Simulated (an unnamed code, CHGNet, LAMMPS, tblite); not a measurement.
# Ladder of methods for the lattice parameter a of rock-salt LiBr

Reference value: 5.459 Å (measured, low temperature, zero-point motion not removed; as tabulated in Doll and Stoll (1998), arXiv:cond-mat/9801031).

```json
[
 {"level (code)": "ionic model joung2008 (rigid ions, set for SPC/E water, LAMMPS)", "value (Å)": "5.511", "difference (%)": "+0.95"},
 {"level (code)": "IPEA1-xTB (tblite)", "value (Å)": "5.282", "difference (%)": "-3.24"},
 {"level (code)": "CHGNet 0.3.0", "value (Å)": "5.511", "difference (%)": "+0.95"},
 {"level (code)": "LDA (unnamed code)", "value (Å)": "5.310", "difference (%)": "-2.73"},
 {"level (code)": "PBE (unnamed code)", "value (Å)": "5.511", "difference (%)": "+0.95"},
 {"level (code)": "PBE-D3(BJ) (unnamed code)", "value (Å)": "5.380", "difference (%)": "-1.45"},
 {"level (code)": "PBE0 (unnamed code)", "value (Å)": "5.469", "difference (%)": "+0.18"}
]
```

Leaving aside ionic model joung2008 (such potentials are often fitted to it), IPEA1-xTB (doubt noted below): Once the reference is moved by up to 0.67 % (a margin picked here for doubts on the reference and the settings, and for temperature and zero-point motion) and values within 0.10 % count as equal, the nearest can be PBE0 (+0.18 %), CHGNet 0.3.0 (+0.95 %), PBE (+0.95 %) or PBE-D3(BJ) (-1.45 %). Among them LDA (-2.73 %) misses by most.

The reference isn't brought to a static lattice, while the calculations are for one, so the differences are not the levels' errors alone. A static lattice is as a rule a little smaller than the measured one.  IPEA1-xTB: this parameter set was refitted to ionisation energies, not structures. IPEA1-xTB: the run uses a supercell at the zone centre in place of a k mesh. Cutoffs and k meshes differ between the levels. The unnamed code's density-functional and Hartree–Fock values are scalar-relativistic unless marked +SOC, with PAW data made under PBE.

Empirical potentials (ionic model joung2008) are fitted to chosen data: where that held the value shown, agreement is built in, and what lay outside the fit can be far off. Machine-learned potentials (CHGNet 0.3.0) are trained on DFT data: a solid inside that data is no test of them.

Differences are worked out from the printed values.

The unnamed code is a first-principles code.
